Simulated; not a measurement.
With plane-wave PAW r²SCAN+D4, MoSe₂ in the hexagonal phase (P6_3/mmc; Mo on 2c, Se on 4f) relaxes to a = 3.307 Å, c = 13.165 Å. Mo has 6 nearest neighbours from 2.53 Å (trigonal prismatic); Se has 3 nearest neighbours from 2.53 Å (trigonal pyramidal). Its formation energy from the elements is -0.76 eV/atom, with no fitted shifts.

It is gapped at this level: 1.03 eV (indirect). The valence maximum lies at Γ and the conduction minimum on the K–Γ line, 45 % of the way from K (6 equivalent valleys). HSE06 on the same cell gives 1.42 eV. Gap from r²SCAN+D4 with spin–orbit coupling: 1.02 eV. The electron mass is 0.51, 0.55, 0.80 mₑ (principal values). The hole mass is 0.86, 0.86, 1.1 mₑ (principal values).

An equation-of-state fit gives a bulk modulus of 32.5 GPa. The relaxed-ion elastic constants in GPa are C11 = 182, C12 = 45.1, C13 = 9.7, C33 = 42.2, C44 = 13.8. The elastic constants imply a Debye temperature near 264 K. Perturbation theory gives ε∞ = 15.9 (xx = yy), 6.54 (zz). Letting the ions move raises it to ε0 = 16.3 (xx = yy), 6.60 (zz). Born charges are Mo -1.33, Se +0.67 e. Without the LO–TO term the highest mode at Γ lies at 10.65 THz. Bader charges are Mo +1.06, Se -0.53 e.

Measured, for comparison: gap (eV) 1.09 [bulk 2H; room temperature; as given in Carlos M. O. Bastos, Rafael Besse, Juarez L. F. Da Silva et al., Physical Review Materials (2019), arXiv:1903.08112] against 1.03 (1.02 with spin–orbit coupling); HSE06 1.42; a (Å) 3.289 [room temperature; 300 K; as given in arXiv:1605.07067] against 3.307; c (Å) 12.927 [room temperature; 300 K; as given in arXiv:1605.07067] against 13.165. The calculation is for a static lattice.

Symmetry was held in the r²SCAN+D4 relaxation. No spin polarisation was allowed. The references are the lowest solids computed at this level, not always the standard phases. Scalar-relativistic: spin–orbit coupling is off unless named, which matters more the heavier the elements.

Potentials: the earlier of the program's two PAW sets. The files were generated under PBE; for other functionals the program regenerates the frozen cores, and for LDA and PBEsol the local potential too.
